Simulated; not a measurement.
Li$_{2}$S (anti-fluorite, Fm-3m), plane-wave PAW LDA, all energies at zero smearing, with the estimated change up to a 700 eV cutoff added, with one set of potentials and settings (totals compare only within such a set). Cell of 3 atoms (2 Li, 1 S): -1277.056 eV.

| element | reference phase | E (eV/atom) |
|---|---|---|
| Li | P6_3/mmc, 2 atoms in the cell | -201.6436 |
| S | Fddd, 32 atoms in the cell | -869.4931 |

Formation energy per atom, worked out: (-1277.056 − 2×(-201.6436) − 1×(-869.4931))/3 = -1.425 eV/atom (-138 kJ per mol of atoms), at 0 K, without zero-point energy or fitted corrections.

Measured, for comparison: ΔH_f (eV/atom) -1.52 [room temperature; 298 K; as given in Yubo Zhang, Daniil A. Kitchaev, Julia Yang et al., npj Computational Materials (2018), doi:10.1038/s41524-018-0065-z] against -1.43. The calculation is for a static lattice.

The LDA relaxation kept the symmetry of its start. The references are the lowest solids computed at this level, not always the standard phases.

Potentials: the later of the program's two PAW sets.
